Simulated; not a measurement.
**BSiH (singlet): PBE, r2SCAN, PBE0, B3LYP, BHLYP, wB97M-V, B2PLYP, RKS PBE0 over vertical spin and charge gaps and displaced geometries, cc-pVTZ**

Aim: run BSiH (singlet) with these functionals over vertical spin and charge gaps and displaced geometries, and hold them against the top wave-function level at the same points.

Method: cc-pVTZ, all electrons in the functionals, frozen cores in the correlation of double hybrids and RPA; program: unnamed code, Gaussian basis.

The runs, in order: PBE, r2SCAN, PBE0, B3LYP, BHLYP, wB97M-V, B2PLYP, RKS PBE0, at charge 0, singlet; charge 1, doublet; displaced geometry v1; displaced geometry v2 (not every functional at every point).

14 further runs of the same task are left out: 5 that didn't finish, 9 set aside as unsound or not needed.

## Step 1: The system

The geometry is a PBE0/def2-TZVP stationary point (not a proven minimum).

3 atoms, charge 0, spin multiplicity 1.

Atoms are counted from 1 here; the program's logs count them from 0.

Bond lengths: Si1–B2 1.895 Å, B2–H3 1.186 Å. Angles: Si1–B2–H3 180.0°.

No dispersion term is added; wB97M-V holds VV10 nonlocal correlation. B3LYP takes the VWN-RPA correlation.

The geometry shown and the zero of energy belong to the point charge 0, singlet. The yardstick, UCCSD(T), and other wave-function levels (R restricted, U unrestricted, valence and pair active spaces) come from earlier runs.

## Step 2: PBE, charge 0, singlet

in.yaml reads:

```yaml
crystal:
  periodic: [false, false, false]
  atoms:
    - {symbol: Si, position_ang: [0.000000, 0.000000, 1.658754]}
    - {symbol: B, position_ang: [0.000000, 0.000000, -0.236394]}
    - {symbol: H, position_ang: [0.000000, 0.000000, -1.422360]}
basis:
  gaussian: {orbitals: cc-pVTZ}
magnetization: {spin_polarized: true, initial_magnetization: 0}
hamiltonian: {xc: {name: PBE}}
output: {orbitals: {seedname: orbitals}}
```

Run with:

```sh
> dft run in.yaml --threads 1 --pin off --events-out ev --progress --plain --max-ram 2393MiB
```

Output, cut to the lines that bear on the results:

```text
Functional definition: PBE
  name "PBE"
  cite "Perdew, Burke & Ernzerhof, Phys. Rev. Lett. 77, 3865 (1996) doi:10.1103/PhysRevLett.77.3865"
  parent pbe
[...]
547 factors; their error is unknown
[...]
mean field -8561.27802689 eV, -314.6211644456 hartree, gradient 8.1e-5 eV, S^2 1.007551; 10 other end points of the search recorded, 0 dependent functions left out
reference -8561.27805564 eV, -314.6211655020 hartree; 10, 10 occupied and 68, 68 virtual orbitals, 547 factors
Total energy: -8561.27805564 eV, -314.6211655020 hartree
```

Run time: 32 s. Hardware: 1 thread of Intel Xeon at 2.50GHz, shared host.

From the report: ⟨S²⟩ of the determinant 1.008 (pure singlet: 0.00). The determinant is far from a pure spin state, so its energy mixes those of several spin states (harmless only where they are near-degenerate, as at dissociation).

## Step 3: PBE, charge 1, doublet

Changes to in.yaml since step 2:

```diff
@@ -8,3 +8,4 @@
   gaussian: {orbitals: cc-pVTZ}
-magnetization: {spin_polarized: true, initial_magnetization: 0}
+total_charge: 1
+magnetization: {spin_polarized: true, initial_magnetization: 1}
 hamiltonian: {xc: {name: PBE}}
```

Launched as before.

Output, cut to the lines that bear on the results:

```text
Functional definition: PBE
  name "PBE"
  cite "Perdew, Burke & Ernzerhof, Phys. Rev. Lett. 77, 3865 (1996) doi:10.1103/PhysRevLett.77.3865"
  parent pbe
[...]
547 factors; their error is unknown
[...]
mean field -8552.53463385 eV, -314.2998506779 hartree, gradient 1.1e-5 eV, S^2 0.932860; 14 other end points of the search recorded, 0 dependent functions left out
reference -8552.53466758 eV, -314.2998519174 hartree; 10, 9 occupied and 68, 69 virtual orbitals, 547 factors
Total energy: -8552.53466758 eV, -314.2998519174 hartree
```

Run time: 18 s. Hardware: 1 thread of Intel Xeon at 2.50GHz, shared host.

From the report: ⟨S²⟩ of the determinant 0.933 (pure doublet: 0.75).

From charge 0, singlet: +843.6 kJ/mol.

## Step 4: PBE, displaced geometry v1

in.yaml reads:

```yaml
crystal:
  periodic: [false, false, false]
  atoms:
    - {symbol: Si, position_ang: [-0.015433, -0.009008, 1.680394]}
    - {symbol: B, position_ang: [-0.016266, -0.025151, -0.225907]}
    - {symbol: H, position_ang: [0.031698, 0.034159, -1.454487]}
basis:
  gaussian: {orbitals: cc-pVTZ}
magnetization: {spin_polarized: true, initial_magnetization: 0}
hamiltonian: {xc: {name: PBE}}
output: {orbitals: {seedname: orbitals}}
```

Launched as before.

Output, cut to the lines that bear on the results:

```text
Functional definition: PBE
  name "PBE"
  cite "Perdew, Burke & Ernzerhof, Phys. Rev. Lett. 77, 3865 (1996) doi:10.1103/PhysRevLett.77.3865"
  parent pbe
[...]
547 factors; their error is unknown
[...]
mean field -8561.26038354 eV, -314.6205160645 hartree, gradient 3.3e-6 eV, S^2 1.007659; 15 other end points of the search recorded, 0 dependent functions left out
reference -8561.26041223 eV, -314.6205171186 hartree; 10, 10 occupied and 68, 68 virtual orbitals, 547 factors
Total energy: -8561.26041223 eV, -314.6205171186 hartree
```

Wall time 37 s (1 thread of Intel Xeon at 2.50GHz, shared host).

From the report: ⟨S²⟩ of the determinant 1.008 (pure singlet: 0.00). The determinant is far from a pure spin state, so its energy mixes those of several spin states (harmless only where they are near-degenerate, as at dissociation).

From charge 0, singlet: +1.7 kJ/mol.

## Step 5: PBE, displaced geometry v2

in.yaml reads:

```yaml
crystal:
  periodic: [false, false, false]
  atoms:
    - {symbol: Si, position_ang: [0.084376, 0.005225, 1.653752]}
    - {symbol: B, position_ang: [-0.080498, 0.013599, -0.229803]}
    - {symbol: H, position_ang: [-0.003878, -0.018825, -1.423949]}
basis:
  gaussian: {orbitals: cc-pVTZ}
magnetization: {spin_polarized: true, initial_magnetization: 0}
hamiltonian: {xc: {name: PBE}}
output: {orbitals: {seedname: orbitals}}
```

Launched as before.

Output, cut to the lines that bear on the results:

```text
Functional definition: PBE
  name "PBE"
  cite "Perdew, Burke & Ernzerhof, Phys. Rev. Lett. 77, 3865 (1996) doi:10.1103/PhysRevLett.77.3865"
  parent pbe
[...]
547 factors; their error is unknown
[...]
mean field -8561.26604051 eV, -314.6207239542 hartree, gradient 3.7e-6 eV, S^2 1.007922; 15 other end points of the search recorded, 0 dependent functions left out
reference -8561.26606907 eV, -314.6207250036 hartree; 10, 10 occupied and 68, 68 virtual orbitals, 547 factors
Total energy: -8561.26606907 eV, -314.6207250036 hartree
```

It took 37 s on 1 thread of Intel Xeon at 2.50GHz, shared host.

From the report: ⟨S²⟩ of the determinant 1.008 (pure singlet: 0.00). The determinant is far from a pure spin state, so its energy mixes those of several spin states (harmless only where they are near-degenerate, as at dissociation).

From charge 0, singlet: +1.2 kJ/mol.

## Step 6: r2SCAN, charge 0, singlet

in.yaml reads:

```yaml
crystal:
  periodic: [false, false, false]
  atoms:
    - {symbol: Si, position_ang: [0.000000, 0.000000, 1.658754]}
    - {symbol: B, position_ang: [0.000000, 0.000000, -0.236394]}
    - {symbol: H, position_ang: [0.000000, 0.000000, -1.422360]}
basis:
  gaussian: {orbitals: cc-pVTZ}
magnetization: {spin_polarized: true, initial_magnetization: 0}
hamiltonian: {xc: {name: r2SCAN}}
```

The command is unchanged.

Output, cut to the lines that bear on the results:

```text
Functional definition: r2SCAN
  name "r2SCAN"
  cite "Furness, Kaplan, Ning, Perdew & Sun, J. Phys. Chem. Lett. 11, 8208 (2020) doi:10.1021/acs.jpclett.0c02405"
  cite "Furness, Kaplan, Ning, Perdew & Sun, J. Phys. Chem. Lett. 11, 9248 (2020) doi:10.1021/acs.jpclett.0c03077"
  parent r2scan
[...]
547 factors; their error is unknown
[...]
mean field -8565.34619521 eV, -314.7706668737 hartree, gradient 1.4e-5 eV, S^2 1.015399; 10 other end points of the search recorded, 0 dependent functions left out
reference -8565.34620619 eV, -314.7706672775 hartree; 10, 10 occupied and 68, 68 virtual orbitals, 547 factors
Total energy: -8565.34620619 eV, -314.7706672775 hartree
```

Wall time 39 s (1 thread of Intel Xeon at 2.50GHz, shared host).

From the report: ⟨S²⟩ of the determinant 1.015 (pure singlet: 0.00). The determinant is far from a pure spin state, so its energy mixes those of several spin states (harmless only where they are near-degenerate, as at dissociation).

## Step 7: r2SCAN, charge 1, doublet

Changes to in.yaml since step 6:

```diff
@@ -8,3 +8,4 @@
   gaussian: {orbitals: cc-pVTZ}
-magnetization: {spin_polarized: true, initial_magnetization: 0}
+total_charge: 1
+magnetization: {spin_polarized: true, initial_magnetization: 1}
 hamiltonian: {xc: {name: r2SCAN}}
```

The command is unchanged.

Output, cut to the lines that bear on the results:

```text
Functional definition: r2SCAN
  name "r2SCAN"
  cite "Furness, Kaplan, Ning, Perdew & Sun, J. Phys. Chem. Lett. 11, 8208 (2020) doi:10.1021/acs.jpclett.0c02405"
  cite "Furness, Kaplan, Ning, Perdew & Sun, J. Phys. Chem. Lett. 11, 9248 (2020) doi:10.1021/acs.jpclett.0c03077"
  parent r2scan
[...]
547 factors; their error is unknown
[...]
mean field -8556.48493402 eV, -314.4450215315 hartree, gradient 4.8e-5 eV, S^2 1.206549; 13 other end points of the search recorded, 0 dependent functions left out
reference -8556.48494623 eV, -314.4450219802 hartree; 10, 9 occupied and 68, 69 virtual orbitals, 547 factors
Total energy: -8556.48494623 eV, -314.4450219802 hartree
```

It took 31 s on 1 thread of Intel Xeon at 2.50GHz, shared host.

From the report: ⟨S²⟩ of the determinant 1.207 (pure doublet: 0.75).

From charge 0, singlet: +855.0 kJ/mol.

## Step 8: r2SCAN, displaced geometry v1

in.yaml reads:

```yaml
crystal:
  periodic: [false, false, false]
  atoms:
    - {symbol: Si, position_ang: [-0.015433, -0.009008, 1.680394]}
    - {symbol: B, position_ang: [-0.016266, -0.025151, -0.225907]}
    - {symbol: H, position_ang: [0.031698, 0.034159, -1.454487]}
basis:
  gaussian: {orbitals: cc-pVTZ}
magnetization: {spin_polarized: true, initial_magnetization: 0}
hamiltonian: {xc: {name: r2SCAN}}
output: {forces: true}
```

Launched as before.

Output:

```text
Functional definition: r2SCAN
  name "r2SCAN"
  cite "Furness, Kaplan, Ning, Perdew & Sun, J. Phys. Chem. Lett. 11, 8208 (2020) doi:10.1021/acs.jpclett.0c02405"
  cite "Furness, Kaplan, Ning, Perdew & Sun, J. Phys. Chem. Lett. 11, 9248 (2020) doi:10.1021/acs.jpclett.0c03077"
  parent r2scan
  parameter k0 = 0.174
  parameter k1 = 0.065
  parameter a1 = 4.9479
  exchange = r2scan_x(k0 = k0, k1 = k1, a1 = a1)
  correlation = r2scan_c
547 factors; their error is unknown
mean field evaluation 1: about -8562.3686 eV, gradient 1.5e1 eV
mean field evaluation 2: about -8556.7836 eV, gradient 2.6e1 eV
mean field evaluation 4: about -8564.2253 eV, gradient 3.9e0 eV
mean field evaluation 8: about -8564.5338 eV, gradient 2.6e0 eV
mean field evaluation 16: about -8565.3175 eV, gradient 3.2e-3 eV
mean field evaluation 32: about -8562.2916 eV, gradient 1.5e1 eV
mean field evaluation 64: about -8565.3174 eV, gradient 8.0e-3 eV
mean field evaluation 96: about -8563.0338 eV, gradient 6.3e0 eV
mean field evaluation 128: about -8565.3179 eV, gradient 3.1e-2 eV
mean field evaluation 160: about -8564.3334 eV, gradient 1.6e-5 eV
mean field -8565.31750923 eV, -314.7696126835 hartree, gradient 4.2e-10 eV, S^2 1.015635; 14 other end points of the search recorded, 0 dependent functions left out
the calculation of the forces begins
reference -8565.31752022 eV, -314.7696130875 hartree; 10, 10 occupied and 68, 68 virtual orbitals, 547 factors
Total energy: -8565.31752022 eV, -314.7696130875 hartree
Atom 0 at    -0.015433    -0.009008     1.680394 Å, force    -0.022393    -0.035083    -0.369485 eV/Å
Atom 1 at    -0.016266    -0.025151    -0.225907 Å, force     0.095169     0.132003    -0.611099 eV/Å
Atom 2 at     0.031698     0.034159    -1.454487 Å, force    -0.072777    -0.096919     0.980584 eV/Å
Dipole moment:     0.000041    -0.000997    -0.134790 e Å
```

Wall time 86 s (1 thread of Intel Xeon at 2.50GHz, shared host).

From the report: ⟨S²⟩ of the determinant 1.016 (pure singlet: 0.00). The determinant is far from a pure spin state, so its energy mixes those of several spin states (harmless only where they are near-degenerate, as at dissociation).

From charge 0, singlet: +2.8 kJ/mol.

## Step 9: r2SCAN, displaced geometry v2

in.yaml reads:

```yaml
crystal:
  periodic: [false, false, false]
  atoms:
    - {symbol: Si, position_ang: [0.084376, 0.005225, 1.653752]}
    - {symbol: B, position_ang: [-0.080498, 0.013599, -0.229803]}
    - {symbol: H, position_ang: [-0.003878, -0.018825, -1.423949]}
basis:
  gaussian: {orbitals: cc-pVTZ}
magnetization: {spin_polarized: true, initial_magnetization: 0}
hamiltonian: {xc: {name: r2SCAN}}
```

Same command.

Output, cut to the lines that bear on the results:

```text
Functional definition: r2SCAN
  name "r2SCAN"
  cite "Furness, Kaplan, Ning, Perdew & Sun, J. Phys. Chem. Lett. 11, 8208 (2020) doi:10.1021/acs.jpclett.0c02405"
  cite "Furness, Kaplan, Ning, Perdew & Sun, J. Phys. Chem. Lett. 11, 9248 (2020) doi:10.1021/acs.jpclett.0c03077"
  parent r2scan
[...]
547 factors; their error is unknown
[...]
mean field -8565.33215247 eV, -314.7701508127 hartree, gradient 7.6e-6 eV, S^2 1.016195; 14 other end points of the search recorded, 0 dependent functions left out
reference -8565.33216347 eV, -314.7701512170 hartree; 10, 10 occupied and 68, 68 virtual orbitals, 547 factors
Total energy: -8565.33216347 eV, -314.7701512170 hartree
```

Run time: 53 s. Hardware: 1 thread of Intel Xeon at 2.50GHz, shared host.

From the report: ⟨S²⟩ of the determinant 1.016 (pure singlet: 0.00). The determinant is far from a pure spin state, so its energy mixes those of several spin states (harmless only where they are near-degenerate, as at dissociation).

From charge 0, singlet: +1.4 kJ/mol.

## Step 10: PBE0, charge 0, singlet

in.yaml reads:

```yaml
crystal:
  periodic: [false, false, false]
  atoms:
    - {symbol: Si, position_ang: [0.000000, 0.000000, 1.658754]}
    - {symbol: B, position_ang: [0.000000, 0.000000, -0.236394]}
    - {symbol: H, position_ang: [0.000000, 0.000000, -1.422360]}
basis:
  gaussian: {orbitals: cc-pVTZ}
magnetization: {spin_polarized: true, initial_magnetization: 0}
hamiltonian: {xc: {name: PBE0}}
output: {orbitals: {seedname: orbitals}}
```

The command is unchanged.

Output, cut to the lines that bear on the results:

```text
Functional definition: PBE0
  name "PBE0"
  cite "Adamo & Barone, J. Chem. Phys. 110, 6158 (1999) doi:10.1063/1.478522"
  cite "Perdew, Burke & Ernzerhof, Phys. Rev. Lett. 77, 3865 (1996) doi:10.1103/PhysRevLett.77.3865"
  parent pbe
[...]
556 factors; their error is unknown
[...]
mean field -8562.13217761 eV, -314.6525539054 hartree, gradient 5.3e-5 eV, S^2 1.009123; 6 other end points of the search recorded, 0 dependent functions left out
reference -8562.13219928 eV, -314.6525547019 hartree; 10, 10 occupied and 68, 68 virtual orbitals, 556 factors
Total energy: -8562.13219928 eV, -314.6525547019 hartree
```

Wall time 23 s (1 thread of Intel Xeon at 2.50GHz, shared host).

From the report: ⟨S²⟩ of the determinant 1.009 (pure singlet: 0.00). The determinant is far from a pure spin state, so its energy mixes those of several spin states (harmless only where they are near-degenerate, as at dissociation).

The fields below are evaluated on a grid from the run's orbitals.

Frontier orbitals at PBE0/cc-pVTZ (alpha spin), with the share of their density that lies nearest to each atom:

```csv
orbital,energy (eV),lies on
HOMO,-6.44,Si1 53 %; B2 44 %
LUMO,-3.47,Si1 57 %; B2 39 %
```

ELF in a plane through or near 3 of the atoms.

Values, 10 rows by 14 columns:
```
0.00 0.00 0.00 0.00 0.00 0.00 0.01 0.04 0.04 0.04 0.04 0.03 0.00 0.00
0.00 0.00 0.00 0.00 0.01 0.02 0.12 0.25 0.20 0.27 0.42 0.41 0.12 0.01
0.00 0.00 0.00 0.05 0.18 0.16 0.27 0.50 0.43 0.51 0.76 0.82 0.51 0.06
0.00 0.00 0.06 0.71 0.92 0.80 0.48 0.78 0.74 0.50 0.85 0.96 0.90 0.36
0.00 0.00 0.32 0.98 1.00 0.99 0.14 0.53 0.88 0.50 0.21 0.94 0.97 0.66
0.00 0.00 0.40 0.99 1.00 1.00 0.39 0.42 0.88 0.82 0.58 0.88 0.97 0.71
0.00 0.00 0.18 0.92 0.99 0.95 0.39 0.76 0.83 0.15 0.41 0.97 0.95 0.54
0.00 0.00 0.01 0.28 0.60 0.45 0.39 0.67 0.61 0.60 0.87 0.92 0.77 0.17
0.00 0.00 0.00 0.01 0.07 0.08 0.21 0.41 0.35 0.44 0.67 0.71 0.36 0.03
0.00 0.00 0.00 0.00 0.00 0.01 0.05 0.12 0.10 0.12 0.17 0.13 0.02 0.00
```
The map spans 8.5 Å across and 5.2 Å up, centred on the molecule. Atoms in the plane (x, y in Å): Si1 (1.7, 0.0), B2 (-0.2, 0.0), H3 (-1.4, 0.0).

On the surface of density 0.002 e/bohr³ the electrostatic potential runs from -0.35 V near Si1 to 0.64 V near H3.

The spin density lies nearest to Si1 54 % (both signs); B2 42 % (both signs).

## Step 11: PBE0, charge 1, doublet

Changes to in.yaml since step 10:

```diff
@@ -8,3 +8,4 @@
   gaussian: {orbitals: cc-pVTZ}
-magnetization: {spin_polarized: true, initial_magnetization: 0}
+total_charge: 1
+magnetization: {spin_polarized: true, initial_magnetization: 1}
 hamiltonian: {xc: {name: PBE0}}
```

Same command.

Output, cut to the lines that bear on the results:

```text
Functional definition: PBE0
  name "PBE0"
  cite "Adamo & Barone, J. Chem. Phys. 110, 6158 (1999) doi:10.1063/1.478522"
  cite "Perdew, Burke & Ernzerhof, Phys. Rev. Lett. 77, 3865 (1996) doi:10.1103/PhysRevLett.77.3865"
  parent pbe
[...]
556 factors; their error is unknown
[...]
mean field -8553.44989215 eV, -314.3334857998 hartree, gradient 2.0e-5 eV, S^2 0.911045; 4 other end points of the search recorded, 0 dependent functions left out
reference -8553.44991750 eV, -314.3334867315 hartree; 10, 9 occupied and 68, 69 virtual orbitals, 556 factors
Total energy: -8553.44991750 eV, -314.3334867315 hartree
```

It took 11 s on 1 thread of Intel Xeon at 2.50GHz, shared host.

From the report: ⟨S²⟩ of the determinant 0.911 (pure doublet: 0.75).

From charge 0, singlet: +837.7 kJ/mol.

## Step 12: PBE0, displaced geometry v1

in.yaml reads:

```yaml
crystal:
  periodic: [false, false, false]
  atoms:
    - {symbol: Si, position_ang: [-0.015433, -0.009008, 1.680394]}
    - {symbol: B, position_ang: [-0.016266, -0.025151, -0.225907]}
    - {symbol: H, position_ang: [0.031698, 0.034159, -1.454487]}
basis:
  gaussian: {orbitals: cc-pVTZ}
magnetization: {spin_polarized: true, initial_magnetization: 0}
hamiltonian: {xc: {name: PBE0}}
output: {forces: true, orbitals: {seedname: orbitals}}
```

Launched as before.

Output, cut to the lines that bear on the results:

```text
Functional definition: PBE0
  name "PBE0"
  cite "Adamo & Barone, J. Chem. Phys. 110, 6158 (1999) doi:10.1063/1.478522"
  cite "Perdew, Burke & Ernzerhof, Phys. Rev. Lett. 77, 3865 (1996) doi:10.1103/PhysRevLett.77.3865"
  parent pbe
[...]
556 factors; their error is unknown
[...]
mean field -8562.10236987 eV, -314.6514584914 hartree, gradient 2.4e-6 eV, S^2 1.009282; 6 other end points of the search recorded, 0 dependent functions left out
[...]
reference -8562.10239151 eV, -314.6514592864 hartree; 10, 10 occupied and 68, 68 virtual orbitals, 556 factors
Total energy: -8562.10239151 eV, -314.6514592864 hartree
Atom 0 at    -0.015433    -0.009008     1.680394 Å, force    -0.023165    -0.037083    -0.482980 eV/Å
Atom 1 at    -0.016266    -0.025151    -0.225907 Å, force     0.097098     0.135658    -0.498534 eV/Å
Atom 2 at     0.031698     0.034159    -1.454487 Å, force    -0.073934    -0.098575     0.981515 eV/Å
Dipole moment:     0.000646    -0.000094    -0.130341 e Å
```

It took 39 s on 1 thread of Intel Xeon at 2.50GHz, shared host.

From the report: ⟨S²⟩ of the determinant 1.009 (pure singlet: 0.00). The determinant is far from a pure spin state, so its energy mixes those of several spin states (harmless only where they are near-degenerate, as at dissociation).

From charge 0, singlet: +2.9 kJ/mol.

Orbitals, density, ELF and potential are computed afterwards from the orbital file.

Frontier orbitals at PBE0/cc-pVTZ (alpha spin), with the share of their density that lies nearest to each atom:

```csv
orbital,energy (eV),lies on
HOMO,-6.43,B2 49 %; Si1 47 %
LUMO,-3.47,Si1 51 %; B2 44 %
```

ELF in a plane through or near 3 of the atoms.

Values, 10 rows by 14 columns:
```
0.00 0.00 0.00 0.00 0.00 0.00 0.01 0.03 0.03 0.04 0.04 0.02 0.00 0.00
0.00 0.00 0.00 0.00 0.01 0.02 0.09 0.21 0.19 0.27 0.42 0.41 0.10 0.01
0.00 0.00 0.00 0.05 0.19 0.15 0.22 0.45 0.42 0.54 0.77 0.82 0.51 0.06
0.00 0.00 0.08 0.78 0.94 0.81 0.47 0.76 0.72 0.51 0.82 0.96 0.90 0.36
0.00 0.00 0.39 0.98 1.00 0.99 0.26 0.55 0.83 0.48 0.27 0.93 0.97 0.65
0.00 0.00 0.45 0.99 1.00 1.00 0.45 0.34 0.83 0.84 0.52 0.88 0.97 0.70
0.00 0.00 0.21 0.94 0.99 0.95 0.38 0.76 0.84 0.14 0.43 0.97 0.94 0.53
0.00 0.00 0.01 0.29 0.58 0.43 0.42 0.69 0.62 0.57 0.85 0.91 0.75 0.15
0.00 0.00 0.00 0.01 0.06 0.08 0.23 0.44 0.35 0.39 0.63 0.67 0.31 0.02
0.00 0.00 0.00 0.00 0.00 0.01 0.05 0.12 0.10 0.10 0.14 0.11 0.02 0.00
```
The map spans 8.6 Å across and 5.3 Å up, centred on the molecule. Atoms in the plane (x, y in Å): Si1 (1.7, 0.0), B2 (-0.2, 0.0), H3 (-1.5, 0.0).

On the surface of density 0.002 e/bohr³ the electrostatic potential runs from -0.30 V near Si1 to 0.68 V near H3.

The spin density lies nearest to Si1 49 % (both signs); B2 47 % (both signs).

## Step 13: PBE0, displaced geometry v2

in.yaml reads:

```yaml
crystal:
  periodic: [false, false, false]
  atoms:
    - {symbol: Si, position_ang: [0.084376, 0.005225, 1.653752]}
    - {symbol: B, position_ang: [-0.080498, 0.013599, -0.229803]}
    - {symbol: H, position_ang: [-0.003878, -0.018825, -1.423949]}
basis:
  gaussian: {orbitals: cc-pVTZ}
magnetization: {spin_polarized: true, initial_magnetization: 0}
hamiltonian: {xc: {name: PBE0}}
output: {orbitals: {seedname: orbitals}}
```

Same command.

Output, cut to the lines that bear on the results:

```text
Functional definition: PBE0
  name "PBE0"
  cite "Adamo & Barone, J. Chem. Phys. 110, 6158 (1999) doi:10.1063/1.478522"
  cite "Perdew, Burke & Ernzerhof, Phys. Rev. Lett. 77, 3865 (1996) doi:10.1103/PhysRevLett.77.3865"
  parent pbe
[...]
556 factors; their error is unknown
[...]
mean field -8562.11830092 eV, -314.6520439466 hartree, gradient 2.7e-6 eV, S^2 1.009783; 7 other end points of the search recorded, 0 dependent functions left out
reference -8562.11832247 eV, -314.6520447385 hartree; 10, 10 occupied and 68, 68 virtual orbitals, 556 factors
Total energy: -8562.11832247 eV, -314.6520447385 hartree
```

Run time: 32 s. Hardware: 1 thread of Intel Xeon at 2.50GHz, shared host.

From the report: ⟨S²⟩ of the determinant 1.010 (pure singlet: 0.00). The determinant is far from a pure spin state, so its energy mixes those of several spin states (harmless only where they are near-degenerate, as at dissociation).

From charge 0, singlet: +1.3 kJ/mol.

(Part 1 of 3 ends here.)
